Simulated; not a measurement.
# NH₃Cl (doublet): from Hartree-Fock to the top rungs at distance N1–H4 along a hydrogen transfer = 1.382 Å, cc-pVDZ, part 2 of 2

Gaussian basis; cc-pVDZ, core rule «outside noble gas», up to 6 orbitals frozen. Earlier steps stand in the parts before.

## (8) CCSDT(Q) on UHF

The input, in.yaml:

```yaml
crystal:
  periodic: [false, false, false]
  atoms:
    - {symbol: N, position_ang: [-2.047724, -0.010862, -0.016905]}
    - {symbol: H, position_ang: [-2.345004, 0.956972, -0.016905]}
    - {symbol: H, position_ang: [-2.345003, -0.413161, 0.863355]}
    - {symbol: H, position_ang: [-0.665724, -0.010861, -0.016905]}
    - {symbol: Cl, position_ang: [0.961276, -0.010861, -0.016905]}
basis:
  gaussian: {orbitals: cc-pVDZ}
magnetization: {spin_polarized: true, initial_magnetization: 1}
correlation: {method: ccsdt_q, electrons: outside_noble_gas}
```

Launch:

```
$ dft run in.yaml --threads 1 --pin off --events-out ev --progress --plain --max-ram 2393MiB
```

Standard output, cut to the lines that bear on the results:

```text
Functional definition: HF
  name "HF"
  cite "Fock, Z. Phys. 61, 126 (1930) doi:10.1007/BF01340294"
  parent pbe
[...]
884 factors; integrals over basis functions are off by at most 1.8e-7 eV
[...]
mean field -14031.00809094 eV, -515.6300367832 hartree, gradient 6.3e-6 eV, S^2 0.771008; 9 other end points of the search recorded, 0 dependent functions left out
determinant -14031.00809094 eV, -515.6300367832 hartree, with singles and doubles -14040.17445797 eV, -515.9668945584 hartree
determinant -14029.23870527 eV, -515.5650130591 hartree, with singles and doubles -14038.63749216 eV, -515.9104121068 hartree
determinant -14029.21689034 eV, -515.5642113753 hartree, with singles and doubles -14038.60046742 eV, -515.9090514724 hartree
6 core orbitals not correlated: weight in the atoms' cores, before any rotation towards them, 1.000 or more for the frozen orbitals, at most 0.000 for the correlated occupied ones
reference -14031.00809094 eV, -515.6300367832 hartree; 8, 7 occupied and 33, 34 virtual orbitals, 884 factors
second order -8.24123148 eV of doubles, -0.00000000 eV of singles
cycle   1  -8.86376839 eV  change   -6.2e-1 eV  update   7.4e-2
[...]
cycle  24  -9.41853951 eV  change    2.4e-7 eV  update   1.5e-6
perturbative correction -0.02067059 eV, -0.0007596301 hartree
Total energy: -14040.44730104 eV, -515.9769213562 hartree
```

It took 36 s on 1 thread of Intel Xeon 6975P-C, shared host; peak memory 0.69 GiB.

From the report: ⟨S²⟩ of the determinant 0.771 (pure doublet: 0.75); correlation -9.4392 eV; T1 0.039; largest double amplitude 0.09.

## (9) CASSCF and MRCISD+Q, 3 electrons in 3 orbitals

in.yaml: that of step 8 with these lines changed.

```diff
@@ -10,3 +10,3 @@
   gaussian: {orbitals: cc-pVDZ}
-magnetization: {spin_polarized: true, initial_magnetization: 1}
-correlation: {method: ccsdt_q, electrons: outside_noble_gas}
+magnetization: {spin_polarized: false, initial_magnetization: 1}
+correlation: {method: fic_mrcisd_q, electrons: outside_noble_gas, active_space: {window: {electrons: 3, orbitals: 3}}}
```

Same command.

Standard output, cut to the lines that bear on the results:

```text
Functional definition: HF
  name "HF"
  cite "Fock, Z. Phys. 61, 126 (1930) doi:10.1007/BF01340294"
  parent pbe
[...]
464 factors; integrals over basis functions are off by at most 1.1e-3 eV
[...]
mean field -14030.86635620 eV, -515.6248281275 hartree, gradient 1.4e-6 eV, S^2 0.750000; 7 other end points of the search recorded, 0 dependent functions left out
reference -14030.86635620 eV, -515.6248281275 hartree; 14, 13 occupied and 33, 34 virtual orbitals, 464 factors
state -14031.33760930 eV, -515.6421463597 hartree
contracted CI cycle   1: correlation 0.00000000 eV, 0.0000000000 hartree, residual 2.70e1 eV
contracted CI cycle   2: correlation -7.96596324 eV, -0.2927437495 hartree, residual 3.45e0 eV
contracted CI cycle   3: correlation -8.12266921 eV, -0.2985025878 hartree, residual 8.19e-1 eV
[...]
contracted CI cycle   4: correlation -8.21073710 eV, -0.3017390230 hartree, residual 4.93e-1 eV
contracted CI cycle   5: correlation -8.21526544 eV, -0.3019054364 hartree, residual 2.17e-1 eV
contracted CI cycle   6: correlation -8.21605976 eV, -0.3019346271 hartree, residual 8.68e-2 eV
contracted CI cycle   7: correlation -8.21617722 eV, -0.3019389438 hartree, residual 3.49e-2 eV
contracted CI cycle   8: correlation -8.21619552 eV, -0.3019396164 hartree, residual 1.47e-2 eV
contracted CI cycle   9: correlation -8.21619858 eV, -0.3019397287 hartree, residual 5.78e-3 eV
contracted CI cycle  10: correlation -8.21619904 eV, -0.3019397456 hartree, residual 2.24e-3 eV
contracted CI cycle  11: correlation -8.21619911 eV, -0.3019397480 hartree, residual 8.26e-4 eV
state -14031.11628727 eV, -515.6340129248 hartree; corrected -14040.22822522 eV, -515.9688704684 hartree
state -14031.33760930 eV, -515.6421463597 hartree; corrected -14040.30156817 eV, -515.9715657720 hartree
Total energy: -14040.30156817 eV, -515.9715657720 hartree
```

It took 2.1 s on 1 thread of Intel Xeon 6975P-C, shared host.

From the report: 9 determinants; active occupations 1.96, 1.00, 0.04.

## (10) CASSCF and NEVPT2, 3 electrons in 3 orbitals

in.yaml: that of step 9 with these lines changed.

```diff
@@ -11,2 +11,2 @@
 magnetization: {spin_polarized: false, initial_magnetization: 1}
-correlation: {method: fic_mrcisd_q, electrons: outside_noble_gas, active_space: {window: {electrons: 3, orbitals: 3}}}
+correlation: {method: sc_nevpt2, electrons: outside_noble_gas, active_space: {window: {electrons: 3, orbitals: 3}}}
```

Same command.

Standard output, cut to the lines that bear on the results:

```text
Functional definition: HF
  name "HF"
  cite "Fock, Z. Phys. 61, 126 (1930) doi:10.1007/BF01340294"
  parent pbe
[...]
464 factors; integrals over basis functions are off by at most 1.1e-3 eV
[...]
mean field -14030.86635620 eV, -515.6248281275 hartree, gradient 1.4e-6 eV, S^2 0.750000; 7 other end points of the search recorded, 0 dependent functions left out
reference -14030.86635620 eV, -515.6248281275 hartree; 14, 13 occupied and 33, 34 virtual orbitals, 464 factors
state -14031.33760930 eV, -515.6421463597 hartree
state -14031.33760930 eV, -515.6421463597 hartree; corrected -14039.35802581 eV, -515.9368912297 hartree
state -14031.11628727 eV, -515.6340129248 hartree
state -14031.11628727 eV, -515.6340129248 hartree; corrected -14039.06570392 eV, -515.9261485986 hartree
state -14031.33760930 eV, -515.6421463597 hartree; corrected -14039.35802581 eV, -515.9368912297 hartree
Total energy: -14039.35802581 eV, -515.9368912297 hartree
```

Wall time 1.8 s (1 thread of Intel Xeon 6975P-C, shared host).

From the report: 9 determinants; active occupations 1.96, 1.00, 0.04.

## (11) CASSCF and NEVPT2, 15 electrons in 11 orbitals

in.yaml: that of step 10 with these lines changed.

```diff
@@ -11,2 +11,2 @@
 magnetization: {spin_polarized: false, initial_magnetization: 1}
-correlation: {method: sc_nevpt2, electrons: outside_noble_gas, active_space: {window: {electrons: 3, orbitals: 3}}}
+correlation: {method: sc_nevpt2, electrons: outside_noble_gas, active_space: {window: {electrons: 15, orbitals: 11}, shells: [{species: Cl, l: s, shell: 3}, {species: Cl, l: p, shell: 3}, {species: H, l: s, shell: 1}, {species: "N", l: s, shell: 2}, {species: "N", l: p, shell: 2}]}}
```

The command is unchanged.

Standard output, cut to the lines that bear on the results:

```text
Functional definition: HF
  name "HF"
  cite "Fock, Z. Phys. 61, 126 (1930) doi:10.1007/BF01340294"
  parent pbe
[...]
884 factors; integrals over basis functions are off by at most 1.8e-7 eV
[...]
mean field -14030.86638675 eV, -515.6248292504 hartree, gradient 3.1e-6 eV, S^2 0.750000; 7 other end points of the search recorded, 0 dependent functions left out
reference -14030.86638675 eV, -515.6248292504 hartree; 14, 13 occupied and 33, 34 virtual orbitals, 884 factors
state -14032.99867302 eV, -515.7031893252 hartree
state -14032.99867302 eV, -515.7031893252 hartree; corrected -14038.95353163 eV, -515.9220263428 hartree
Total energy: -14038.95353163 eV, -515.9220263428 hartree
Checks for a lower state left out: starts, orbital_swaps
```

Wall time 5.5 s (1 thread of Intel Xeon 6975P-C, shared host).

From the report: 27,280 determinants; active occupations 2.00, 2.00, 2.00, 1.99, 1.98, 1.98, 1.97, 1.01, 0.04, 0.02, 0.02.

## (12) Natural occupations

Natural occupations of the CASSCF valence state about the gap (report; correlated orbitals 4 to 11): 1.989, 1.976, 1.976, 1.967, 1.006, 0.041, 0.024, 0.022. The count of effectively unpaired electrons, Σ n²(2 − n)², is 1.02; a single determinant of this spin has 1.

## (13) All levels against the top one

The yardstick is UCCSDT(Q), where the cluster series has nearly closed. Rows without a time come out of other runs: HF, MP2 and CCSD of CCSD(T), CCSDT of CCSDT(Q), CASSCF and MRCISD of the multireference runs.

Differences are taken before rounding.

| method | energy from the lowest RHF (kcal/mol) | from UCCSDT(Q) (kcal/mol) | time |
| --- | --- | --- | --- |
| RHF | 0.00 | +220.94 |  |
| UHF | -3.27 | +217.67 |  |
| RMP2 | -192.54 | +28.40 |  |
| UMP2 | -193.31 | +27.63 |  |
| CISD | -194.51 | +26.43 | 4.5 s |
| RCCSD | -214.82 | +6.12 |  |
| UCCSD | -215.04 | +5.90 |  |
| RCCSD(T) | -219.71 | +1.23 | 4.8 s |
| UCCSD(T) | -219.81 | +1.13 | 3 s |
| BCCD(T) | -219.91 | +1.04 | 3.7 s |
| RCCSDT | -220.44 | +0.50 |  |
| UCCSDT | -220.47 | +0.48 |  |
| RCCSDT(Q) | -220.91 | +0.03 | 46 s |
| UCCSDT(Q) | -220.94 | 0 | 36 s |
| CASSCF pair | -10.87 | +210.07 |  |
| NEVPT2 pair | -195.82 | +25.12 | 1.8 s |
| MRCISD pair | -198.43 | +22.51 |  |
| MRCISD+Q pair | -217.58 | +3.36 | 2.1 s |
| CASSCF valence | -49.17 | +171.77 |  |
| NEVPT2 valence | -186.49 | +34.45 | 5.5 s |

Among the levels timed on like hardware and quicker than the yardstick, those that no quicker one beats, quickest first: NEVPT2 pair (1.8 s, +25.12 kcal/mol); MRCISD+Q pair (2.1 s, +3.36 kcal/mol); UCCSD(T) (3 s, +1.13 kcal/mol); BCCD(T) (3.7 s, +1.04 kcal/mol).

## (14) What came out

What follows sums up all 2 parts.

| quantity | value |
| --- | --- |
| UCCSDT(Q) below the RHF energy | -9.5809 eV |
| RMP2 from UCCSDT(Q) | +28.40 kcal/mol |
| UMP2 from UCCSDT(Q) | +27.63 kcal/mol |
| RCCSD from UCCSDT(Q) | +6.12 kcal/mol |
| RCCSD(T) from UCCSDT(Q) | +1.23 kcal/mol |
| UCCSD(T) from UCCSDT(Q) | +1.13 kcal/mol |
| RCCSDT(Q) from UCCSDT(Q) | +0.03 kcal/mol |
| NEVPT2 pair from UCCSDT(Q) | +25.12 kcal/mol |
| MRCISD+Q pair from UCCSDT(Q) | +3.36 kcal/mol |
| NEVPT2 valence from UCCSDT(Q) | +34.45 kcal/mol |
| levels within 1 kcal/mol (43 meV) | RCCSDT, UCCSDT, RCCSDT(Q) |
| T1 diagnostic | 0.049 |
| effectively unpaired electrons | 1.02 |

**Reading.** RCCSD(T) misses by +1.23 kcal/mol, 0.6 % of the correlation energy. The occupations are near whole numbers, but T1 = 0.049 shows that the orbitals relax strongly. Of the multireference levels listed MRCISD+Q pair comes nearest in total energy (+3.36 kcal/mol), which doesn't show that its space is the better one. These misses are within one basis, not against nature; the frozen cores of restricted and unrestricted runs differ, which can shift their rows.

BCCD(T) reaches 1.04 kcal/mol from the reference in 3.7 s, where UCCSDT(Q) took 36 s; the quickest level in the cost chart, NEVPT2 pair, takes 1.8 s and misses by 25.12 kcal/mol.
